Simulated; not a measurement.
# AlSiH (triplet): one geometry, many settings at scale of all distances = 0.870

Aim: run AlSiH (triplet) at one geometry under a spread of methods and options, and see what each costs and gives.

Program: an electronic-structure code, Gaussian basis. Level of theory: the settings change from run to run. These are calculated values, not measurements.

9 further runs of the same task are left out: 2 for a mislabelled method, 5 that didn't finish, 2 set aside as unsound or not needed.

## (1) What is computed

The geometry derives from a PBE0/def2-TZVP stationary point (not a proven minimum). All distances are scaled together.

3 atoms, charge 0, spin multiplicity 3.

Atoms are counted from 1 here; the program's logs count them from 0.

Bond lengths: Si1–Al2 2.030 Å, Al2–H3 1.391 Å. Angles: Si1–Al2–H3 180.0°.

## (2) CCSD(T) on UHF/6-31G

File in.yaml:

```yaml
crystal:
  periodic: [false, false, false]
  atoms:
    - {symbol: Si, position_ang: [0.000000, 0.000000, 1.817082]}
    - {symbol: Al, position_ang: [0.000000, 0.000000, -0.213034]}
    - {symbol: H, position_ang: [0.000000, 0.000000, -1.604048]}
basis:
  gaussian: {orbitals: 6-31G}
magnetization: {spin_polarized: true, initial_magnetization: 2}
correlation: {method: ccsd_t, electrons: outside_noble_gas, diis_vectors: 12}
scf: {lower_state_search: off}
```

The run is started by

```console
$ dft run in.yaml --threads 1 --pin off --events-out ev --progress --plain --max-ram 2393MiB
```

The program printed:

```text
Functional definition: HF
  name "HF"
  cite "Fock, Z. Phys. 61, 126 (1930) doi:10.1007/BF01340294"
  parent pbe
  exchange = exact_x
  correlation = 0
these checks for a lower state are left out or cut short: stability, starts, cluster_reference, orbital_swaps, neighbouring_geometries, increment
310 factors; integrals over basis functions are off by at most 1.1e-4 eV
mean field evaluation 1: about -14455.1268 eV, gradient 5.8e0 eV
mean field evaluation 2: about -14455.1330 eV, gradient 5.8e0 eV
mean field evaluation 4: about -14455.5753 eV, gradient 6.9e-1 eV
mean field evaluation 8: about -14455.5916 eV, gradient 1.6e-3 eV
mean field -14455.59162576 eV, -531.2331938948 hartree, gradient 1.6e-6 eV, S^2 2.010586; 0 other end points of the search recorded, 0 dependent functions left out
10 core orbitals not correlated: weight in the atoms' cores, before any rotation towards them, 1.000 or more for the frozen orbitals, at most 0.000 for the correlated occupied ones
reference -14455.59162576 eV, -531.2331938948 hartree; 5, 3 occupied and 13, 15 virtual orbitals, 310 factors
second order -1.53088777 eV of doubles, -0.00000000 eV of singles
cycle   1  -1.87993364 eV  change   -3.5e-1 eV  update   6.5e-2
cycle   2  -2.05379976 eV  change   -1.7e-1 eV  update   2.8e-2
cycle   3  -2.06587907 eV  change   -1.2e-2 eV  update   8.3e-3
cycle   4  -2.06445436 eV  change    1.4e-3 eV  update   2.9e-3
cycle   5  -2.06483225 eV  change   -3.8e-4 eV  update   1.1e-3
cycle   6  -2.06462883 eV  change    2.0e-4 eV  update   3.8e-4
cycle   7  -2.06473718 eV  change   -1.1e-4 eV  update   1.6e-4
cycle   8  -2.06478296 eV  change   -4.6e-5 eV  update   7.1e-5
cycle   9  -2.06474267 eV  change    4.0e-5 eV  update   2.6e-5
cycle  10  -2.06475166 eV  change   -9.0e-6 eV  update   9.4e-6
cycle  11  -2.06475487 eV  change   -3.2e-6 eV  update   3.2e-6
perturbative correction -0.05502748 eV, -0.0020222226 hartree
Total energy: -14457.71140812 eV, -531.3110944595 hartree
Checks for a lower state left out: stability, starts, cluster_reference, orbital_swaps, neighbouring_geometries, increment
```

Run time: 0.36 s. Hardware: 1 thread of Arm Neoverse V1, shared host.

From the report: ⟨S²⟩ of the determinant 2.011 (pure triplet: 2.00); correlation -2.1198 eV; T1 0.020; largest double amplitude 0.08.

## (3) MRCISD+Q(4,6)/6-31G

File in.yaml:

```yaml
crystal:
  periodic: [false, false, false]
  atoms:
    - {symbol: Si, position_ang: [0.000000, 0.000000, 1.817082]}
    - {symbol: Al, position_ang: [0.000000, 0.000000, -0.213034]}
    - {symbol: H, position_ang: [0.000000, 0.000000, -1.604048]}
basis:
  gaussian: {orbitals: 6-31G}
magnetization: {spin_polarized: false, initial_magnetization: 2}
correlation: {method: fic_mrcisd_q, electrons: valence, active_space: {window: {electrons: 4, orbitals: 6}}}
```

The command is unchanged.

The program printed:

```text
Functional definition: HF
  name "HF"
  cite "Fock, Z. Phys. 61, 126 (1930) doi:10.1007/BF01340294"
  parent pbe
  exchange = exact_x
  correlation = 0
310 factors; integrals over basis functions are off by at most 1.1e-4 eV
mean field evaluation 1: about -14455.1570 eV, gradient 7.2e0 eV
mean field evaluation 2: about -14455.1624 eV, gradient 7.3e0 eV
mean field evaluation 4: about -14455.5272 eV, gradient 8.2e-1 eV
mean field evaluation 8: about -14455.5359 eV, gradient 4.2e-4 eV
mean field evaluation 16: about -14454.8015 eV, gradient 3.1e-5 eV
mean field evaluation 32: about -14455.5320 eV, gradient 5.4e-1 eV
mean field -14455.53585468 eV, -531.2311443452 hartree, gradient 4.6e-6 eV, S^2 2.000000; 7 other end points of the search recorded, 0 dependent functions left out
reference -14455.53585468 eV, -531.2311443452 hartree; 15, 13 occupied and 13, 15 virtual orbitals, 310 factors
state -14456.23556066 eV, -531.2568580657 hartree
contracted CI cycle   1: correlation 0.00000000 eV, 0.0000000000 hartree, residual 7.08e0 eV
contracted CI cycle   2: correlation -1.34661609 eV, -0.0494872286 hartree, residual 1.44e0 eV
contracted CI cycle   3: correlation -1.41621505 eV, -0.0520449433 hartree, residual 4.73e-1 eV
contracted CI cycle   4: correlation -1.42327263 eV, -0.0523043044 hartree, residual 1.58e-1 eV
contracted CI cycle   5: correlation -1.42410497 eV, -0.0523348923 hartree, residual 5.85e-2 eV
contracted CI cycle   6: correlation -1.42420903 eV, -0.0523387165 hartree, residual 1.88e-2 eV
contracted CI cycle   7: correlation -1.42422005 eV, -0.0523391215 hartree, residual 5.58e-3 eV
contracted CI cycle   8: correlation -1.42422097 eV, -0.0523391551 hartree, residual 1.77e-3 eV
contracted CI cycle   9: correlation -1.42422105 eV, -0.0523391583 hartree, residual 5.73e-4 eV
state -14456.23556066 eV, -531.2568580657 hartree; corrected -14457.73272565 eV, -531.3118778645 hartree
Total energy: -14457.73272565 eV, -531.3118778645 hartree
```

Run time: 1.4 s. Hardware: 1 thread of Arm Neoverse V1, shared host.

From the report: 56 determinants; active occupations 1.95, 0.99, 0.99, 0.03, 0.03, 0.02.

## (4) CCSD on UHF/6-31G

File in.yaml:

```yaml
crystal:
  periodic: [false, false, false]
  atoms:
    - {symbol: Si, position_ang: [0.000000, 0.000000, 1.817082]}
    - {symbol: Al, position_ang: [0.000000, 0.000000, -0.213034]}
    - {symbol: H, position_ang: [0.000000, 0.000000, -1.604048]}
basis:
  gaussian: {orbitals: 6-31G}
magnetization: {spin_polarized: true, initial_magnetization: 2}
correlation: {method: ccsd, electrons: all}
accuracy: high
```

The command is unchanged.

The program printed:

```text
Functional definition: HF
  name "HF"
  cite "Fock, Z. Phys. 61, 126 (1930) doi:10.1007/BF01340294"
  parent pbe
  exchange = exact_x
  correlation = 0
571 factors; integrals over basis functions are off by at most 3.3e-9 eV
mean field evaluation 1: about -14455.1252 eV, gradient 5.8e0 eV
mean field evaluation 2: about -14455.1328 eV, gradient 5.8e0 eV
mean field evaluation 4: about -14455.5755 eV, gradient 6.9e-1 eV
mean field evaluation 8: about -14455.5918 eV, gradient 1.6e-3 eV
mean field evaluation 16: about -14455.5657 eV, gradient 6.8e-1 eV
mean field evaluation 32: about -14446.6756 eV, gradient 1.1e1 eV
mean field evaluation 64: about -14450.2323 eV, gradient 5.9e0 eV
mean field evaluation 96: about -14447.6326 eV, gradient 1.6e0 eV
mean field evaluation 128: about -14452.3246 eV, gradient 2.1e-2 eV
mean field evaluation 160: about -14454.8771 eV, gradient 9.1e-1 eV
mean field evaluation 192: about -14452.3811 eV, gradient 1.1e-1 eV
mean field evaluation 224: about -14452.3244 eV, gradient 8.3e-2 eV
mean field evaluation 256: about -14455.0364 eV, gradient 1.6e-2 eV
mean field evaluation 288: about -14454.7492 eV, gradient 4.9e0 eV
mean field evaluation 320: about -14455.5918 eV, gradient 4.9e-3 eV
mean field evaluation 352: about -14451.7376 eV, gradient 2.5e0 eV
mean field evaluation 384: about -14452.3246 eV, gradient 5.7e-4 eV
mean field evaluation 416: about -14452.3814 eV, gradient 6.4e-4 eV
mean field evaluation 448: about -14451.2213 eV, gradient 1.1e-3 eV
mean field evaluation 480: about -14449.6993 eV, gradient 9.0e-2 eV
mean field evaluation 512: about -14449.6998 eV, gradient 5.0e-3 eV
mean field evaluation 544: about -14450.7667 eV, gradient 2.5e-1 eV
mean field evaluation 576: about -14451.0315 eV, gradient 1.8e-3 eV
mean field evaluation 608: about -14455.0364 eV, gradient 4.3e-8 eV
mean field -14455.59176264 eV, -531.2331989251 hartree, gradient 8.4e-8 eV, S^2 2.010586; 10 other end points of the search recorded, 0 dependent functions left out
determinant -14455.59176264 eV, -531.2331989251 hartree, with singles and doubles -14457.84191470 eV, -531.3158904881 hartree
determinant -14455.03644988 eV, -531.2127915575 hartree, with singles and doubles -14457.32353271 eV, -531.2968403013 hartree
determinant -14452.38139313 eV, -531.1152200214 hartree, with singles and doubles -14454.39625682 eV, -531.1892648966 hartree
determinant -14452.32461611 eV, -531.1131335046 hartree, with singles and doubles -14454.22407102 eV, -531.1829371850 hartree
determinant -14455.59176264 eV, -531.2331989251 hartree, with singles and doubles -14457.84177009 eV, -531.3158851738 hartree
determinant -14455.03644988 eV, -531.2127915575 hartree, with singles and doubles -14457.33035735 eV, -531.2970911023 hartree
reference -14455.59176264 eV, -531.2331989251 hartree; 15, 13 occupied and 13, 15 virtual orbitals, 571 factors
second order -1.73065621 eV of doubles, -0.00000000 eV of singles
cycle   1  -2.25000600 eV  change    1.4e-6 eV  update   1.6e-6
cycle   2  -2.25000380 eV  change    2.2e-6 eV  update   9.7e-7
cycle   3  -2.25000385 eV  change   -4.7e-8 eV  update   2.7e-7
cycle   4  -2.25000400 eV  change   -1.5e-7 eV  update   1.3e-7
cycle   5  -2.25000405 eV  change   -5.0e-8 eV  update   5.9e-8
cycle   6  -2.25000405 eV  change    6.5e-9 eV  update   3.5e-8
cycle   7  -2.25000405 eV  change   7.1e-10 eV  update   2.1e-8
cycle   8  -2.25000392 eV  change    1.3e-7 eV  update   7.6e-8
cycle   9  -2.25000387 eV  change    4.3e-8 eV  update   3.1e-8
cycle  10  -2.25000387 eV  change    4.6e-9 eV  update   9.6e-9
cycle  11  -2.25000387 eV  change   -1.0e-9 eV  update   3.6e-9
cycle  12  -2.25000387 eV  change  -4.9e-10 eV  update   1.6e-9
Total energy: -14457.84176652 eV, -531.3158850423 hartree
```

It took 5.5 s on 1 thread of Arm Neoverse V1, shared host.

From the report: ⟨S²⟩ of the determinant 2.011 (pure triplet: 2.00); correlation -2.2500 eV; T1 0.011; largest double amplitude 0.08.

## (5) MRCISD+Q(4,6)/6-31G*

File in.yaml:

```yaml
crystal:
  periodic: [false, false, false]
  atoms:
    - {symbol: Si, position_ang: [0.000000, 0.000000, 1.817082]}
    - {symbol: Al, position_ang: [0.000000, 0.000000, -0.213034]}
    - {symbol: H, position_ang: [0.000000, 0.000000, -1.604048]}
basis:
  gaussian: {orbitals: "6-31G*"}
magnetization: {spin_polarized: false, initial_magnetization: 2}
correlation: {method: fic_mrcisd_q, electrons: outside_noble_gas, active_space: {window: {electrons: 4, orbitals: 6}, states: [{multiplicity: 3, weights: [1, 0.5, 1, 0.5]}, {multiplicity: 5, weights: [1]}], root: 2}}
accuracy: high
scf: {lower_state_search: light}
```

Launched as before.

The program printed:

```text
Functional definition: HF
  name "HF"
  cite "Fock, Z. Phys. 61, 126 (1930) doi:10.1007/BF01340294"
  parent pbe
  exchange = exact_x
  correlation = 0
689 factors; integrals over basis functions are off by at most 3.4e-9 eV
mean field evaluation 1: about -14456.1004 eV, gradient 7.9e0 eV
mean field evaluation 2: about -14456.1337 eV, gradient 7.9e0 eV
mean field evaluation 4: about -14456.5959 eV, gradient 7.9e-1 eV
mean field evaluation 8: about -14456.6034 eV, gradient 2.9e-1 eV
mean field evaluation 16: about -14456.6047 eV, gradient 1.7e-8 eV
mean field evaluation 32: about -14455.7407 eV, gradient 7.2e-1 eV
mean field -14456.60467786 eV, -531.2704228726 hartree, gradient 1.7e-8 eV, S^2 2.000000; 7 other end points of the search recorded, 0 dependent functions left out
reference -14456.60467786 eV, -531.2704228726 hartree; 15, 13 occupied and 25, 27 virtual orbitals, 689 factors
state -14457.21833110 eV, -531.2929742135 hartree
state -14456.30308757 eV, -531.2593396340 hartree
state -14456.29694796 eV, -531.2591140075 hartree
state -14453.43717308 eV, -531.1540192192 hartree
contracted CI cycle   1: correlation 0.00000000 eV, 0.0000000000 hartree, residual 1.11e1 eV
contracted CI cycle   2: correlation -2.75094299 eV, -0.1010952903 hartree, residual 2.10e0 eV
contracted CI cycle   3: correlation -2.86344058 eV, -0.1052295005 hartree, residual 6.13e-1 eV
contracted CI cycle   4: correlation -2.87410453 eV, -0.1056213935 hartree, residual 2.31e-1 eV
contracted CI cycle   5: correlation -2.87545487 eV, -0.1056710175 hartree, residual 8.46e-2 eV
contracted CI cycle   6: correlation -2.87563278 eV, -0.1056775554 hartree, residual 3.12e-2 eV
contracted CI cycle   7: correlation -2.87565559 eV, -0.1056783936 hartree, residual 1.02e-2 eV
contracted CI cycle   8: correlation -2.87565799 eV, -0.1056784820 hartree, residual 3.17e-3 eV
contracted CI cycle   9: correlation -2.87565822 eV, -0.1056784903 hartree, residual 9.24e-4 eV
contracted CI cycle  10: correlation -2.87565824 eV, -0.1056784910 hartree, residual 2.72e-4 eV
contracted CI cycle  11: correlation -2.87565824 eV, -0.1056784911 hartree, residual 7.80e-5 eV
contracted CI cycle  12: correlation -2.87565824 eV, -0.1056784911 hartree, residual 2.59e-5 eV
contracted CI cycle  13: correlation -2.87565824 eV, -0.1056784911 hartree, residual 8.57e-6 eV
state -14457.21833110 eV, -531.2929742135 hartree; corrected -14460.32649443 eV, -531.4071971091 hartree
contracted CI cycle   1: correlation 0.00000000 eV, 0.0000000000 hartree, residual 1.11e1 eV
contracted CI cycle   2: correlation -2.80023632 eV, -0.1029067865 hartree, residual 2.15e0 eV
contracted CI cycle   3: correlation -2.92850090 eV, -0.1076204229 hartree, residual 6.56e-1 eV
contracted CI cycle   4: correlation -2.94161323 eV, -0.1081022924 hartree, residual 2.41e-1 eV
contracted CI cycle   5: correlation -2.94327979 eV, -0.1081635373 hartree, residual 9.33e-2 eV
contracted CI cycle   6: correlation -2.94352112 eV, -0.1081724060 hartree, residual 3.41e-2 eV
contracted CI cycle   7: correlation -2.94355362 eV, -0.1081736003 hartree, residual 1.16e-2 eV
contracted CI cycle   8: correlation -2.94355728 eV, -0.1081737350 hartree, residual 4.06e-3 eV
contracted CI cycle   9: correlation -2.94355771 eV, -0.1081737506 hartree, residual 1.37e-3 eV
contracted CI cycle  10: correlation -2.94355776 eV, -0.1081737523 hartree, residual 4.47e-4 eV
contracted CI cycle  11: correlation -2.94355776 eV, -0.1081737525 hartree, residual 1.37e-4 eV
contracted CI cycle  12: correlation -2.94355776 eV, -0.1081737525 hartree, residual 4.24e-5 eV
contracted CI cycle  13: correlation -2.94355776 eV, -0.1081737525 hartree, residual 1.39e-5 eV
contracted CI cycle  14: correlation -2.94355776 eV, -0.1081737525 hartree, residual 4.65e-6 eV
contracted CI cycle  15: correlation -2.94355776 eV, -0.1081737525 hartree, residual 1.49e-6 eV
state -14456.30308757 eV, -531.2593396340 hartree; corrected -14459.51502268 eV, -531.3773760721 hartree
contracted CI cycle   1: correlation 0.00000000 eV, 0.0000000000 hartree, residual 1.10e1 eV
contracted CI cycle   2: correlation -2.79590065 eV, -0.1027474538 hartree, residual 2.17e0 eV
contracted CI cycle   3: correlation -2.92518130 eV, -0.1074984301 hartree, residual 6.72e-1 eV
contracted CI cycle   4: correlation -2.93911118 eV, -0.1080103438 hartree, residual 2.42e-1 eV
contracted CI cycle   5: correlation -2.94082076 eV, -0.1080731695 hartree, residual 9.48e-2 eV
contracted CI cycle   6: correlation -2.94106087 eV, -0.1080819935 hartree, residual 3.50e-2 eV
contracted CI cycle   7: correlation -2.94109357 eV, -0.1080831950 hartree, residual 1.20e-2 eV
contracted CI cycle   8: correlation -2.94109751 eV, -0.1080833401 hartree, residual 4.29e-3 eV
contracted CI cycle   9: correlation -2.94109800 eV, -0.1080833580 hartree, residual 1.46e-3 eV
contracted CI cycle  10: correlation -2.94109806 eV, -0.1080833600 hartree, residual 4.75e-4 eV
contracted CI cycle  11: correlation -2.94109806 eV, -0.1080833603 hartree, residual 1.49e-4 eV
contracted CI cycle  12: correlation -2.94109806 eV, -0.1080833603 hartree, residual 4.91e-5 eV
contracted CI cycle  13: correlation -2.94109806 eV, -0.1080833603 hartree, residual 1.57e-5 eV
contracted CI cycle  14: correlation -2.94109806 eV, -0.1080833603 hartree, residual 5.08e-6 eV
contracted CI cycle  15: correlation -2.94109806 eV, -0.1080833603 hartree, residual 1.74e-6 eV
state -14456.29694796 eV, -531.2591140075 hartree; corrected -14459.50771716 eV, -531.3771075994 hartree
contracted CI cycle   1: correlation 0.00000000 eV, 0.0000000000 hartree, residual 1.11e1 eV
contracted CI cycle   2: correlation -2.94574723 eV, -0.1082542139 hartree, residual 2.19e0 eV
contracted CI cycle   3: correlation -3.07811524 eV, -0.1131186487 hartree, residual 7.23e-1 eV
contracted CI cycle   4: correlation -3.09295646 eV, -0.1136640534 hartree, residual 2.49e-1 eV
contracted CI cycle   5: correlation -3.09457570 eV, -0.1137235593 hartree, residual 8.23e-2 eV
contracted CI cycle   6: correlation -3.09474319 eV, -0.1137297146 hartree, residual 2.99e-2 eV
contracted CI cycle   7: correlation -3.09476476 eV, -0.1137305073 hartree, residual 9.28e-3 eV
contracted CI cycle   8: correlation -3.09476694 eV, -0.1137305874 hartree, residual 2.93e-3 eV
contracted CI cycle   9: correlation -3.09476716 eV, -0.1137305953 hartree, residual 1.02e-3 eV
contracted CI cycle  10: correlation -3.09476718 eV, -0.1137305963 hartree, residual 3.43e-4 eV
contracted CI cycle  11: correlation -3.09476719 eV, -0.1137305964 hartree, residual 1.09e-4 eV
contracted CI cycle  12: correlation -3.09476719 eV, -0.1137305964 hartree, residual 3.77e-5 eV
contracted CI cycle  13: correlation -3.09476719 eV, -0.1137305964 hartree, residual 1.29e-5 eV
contracted CI cycle  14: correlation -3.09476719 eV, -0.1137305964 hartree, residual 3.94e-6 eV
contracted CI cycle  15: correlation -3.09476719 eV, -0.1137305964 hartree, residual 1.16e-6 eV
state -14453.43717308 eV, -531.1540192192 hartree; corrected -14456.82853272 eV, -531.2786493869 hartree
state -14454.34482636 eV, -531.1873748617 hartree
contracted CI cycle   1: correlation 0.00000000 eV, 0.0000000000 hartree, residual 1.07e1 eV
contracted CI cycle   2: correlation -2.73529448 eV, -0.1005202181 hartree, residual 1.86e0 eV
contracted CI cycle   3: correlation -2.84038003 eV, -0.1043820410 hartree, residual 6.20e-1 eV
contracted CI cycle   4: correlation -2.85270982 eV, -0.1048351524 hartree, residual 2.23e-1 eV
contracted CI cycle   5: correlation -2.85424117 eV, -0.1048914282 hartree, residual 8.79e-2 eV
contracted CI cycle   6: correlation -2.85447121 eV, -0.1048998821 hartree, residual 3.28e-2 eV
contracted CI cycle   7: correlation -2.85450339 eV, -0.1049010649 hartree, residual 1.15e-2 eV
contracted CI cycle   8: correlation -2.85450715 eV, -0.1049012031 hartree, residual 4.01e-3 eV
contracted CI cycle   9: correlation -2.85450757 eV, -0.1049012184 hartree, residual 1.44e-3 eV
contracted CI cycle  10: correlation -2.85450762 eV, -0.1049012203 hartree, residual 4.97e-4 eV
contracted CI cycle  11: correlation -2.85450763 eV, -0.1049012205 hartree, residual 1.52e-4 eV
contracted CI cycle  12: correlation -2.85450763 eV, -0.1049012205 hartree, residual 4.72e-5 eV
contracted CI cycle  13: correlation -2.85450763 eV, -0.1049012205 hartree, residual 1.36e-5 eV
contracted CI cycle  14: correlation -2.85450763 eV, -0.1049012205 hartree, residual 4.15e-6 eV
contracted CI cycle  15: correlation -2.85450763 eV, -0.1049012205 hartree, residual 1.50e-6 eV
state -14454.34482636 eV, -531.1873748617 hartree; corrected -14457.46314141 eV, -531.3019708263 hartree
an earlier search ended where averaged states of different weights were degenerate, so these states were given the mean of their weights and the orbitals were optimised with it; in the result, neighbours among these states lie up to 6.1e-3 eV apart
Total energy: -14459.50771716 eV, -531.3771075994 hartree
```

It took 5.5 s on 1 thread of Arm Neoverse V1, shared host.

From the report: 113 determinants; active occupations (of the averaged states) 1.34, 1.16, 1.04, 0.40, 0.03, 0.01.

## (6) MP2 on UHF/6-31++G**

File in.yaml:

```yaml
crystal:
  periodic: [false, false, false]
  atoms:
    - {symbol: Si, position_ang: [0.000000, 0.000000, 1.817082]}
    - {symbol: Al, position_ang: [0.000000, 0.000000, -0.213034]}
    - {symbol: H, position_ang: [0.000000, 0.000000, -1.604048]}
basis:
  gaussian: {orbitals: "6-31++G**"}
magnetization: {spin_polarized: true, initial_magnetization: 2}
correlation: {method: mp2, electrons: valence}
scf: {lower_state_search: full}
```

Same command.

The program printed:

```text
Functional definition: HF
  name "HF"
  cite "Fock, Z. Phys. 61, 126 (1930) doi:10.1007/BF01340294"
  parent pbe
  exchange = exact_x
  correlation = 0
425 factors; integrals over basis functions are off by at most 1.2e-3 eV
mean field evaluation 1: about -14456.1217 eV, gradient 6.6e0 eV
mean field evaluation 2: about -14456.1474 eV, gradient 6.6e0 eV
mean field evaluation 4: about -14456.7505 eV, gradient 7.1e-1 eV
mean field evaluation 8: about -14456.7676 eV, gradient 4.8e-2 eV
mean field evaluation 16: about -14455.8266 eV, gradient 1.5e0 eV
mean field evaluation 32: about -14456.6856 eV, gradient 1.9e0 eV
mean field evaluation 64: about -14456.7677 eV, gradient 4.6e-4 eV
mean field evaluation 96: about -14455.8459 eV, gradient 4.2e-1 eV
mean field evaluation 128: about -14456.4399 eV, gradient 4.3e0 eV
mean field -14456.76770691 eV, -531.2764140797 hartree, gradient 2.4e-6 eV, S^2 2.021143; 10 other end points of the search recorded, 0 dependent functions left out
10 core orbitals not correlated: weight in the atoms' cores, before any rotation towards them, 1.000 or more for the frozen orbitals, at most 0.000 for the correlated occupied ones
reference -14456.76770691 eV, -531.2764140797 hartree; 5, 3 occupied and 37, 39 virtual orbitals, 425 factors
second order -2.93563105 eV of doubles, -0.00000000 eV of singles
Total energy: -14459.70333795 eV, -531.3842965308 hartree
```

Wall time 1.2 s (1 thread of Arm Neoverse V1, shared host).

From the report: ⟨S²⟩ of the determinant 2.021 (pure triplet: 2.00).

[end of part 1 of 2]
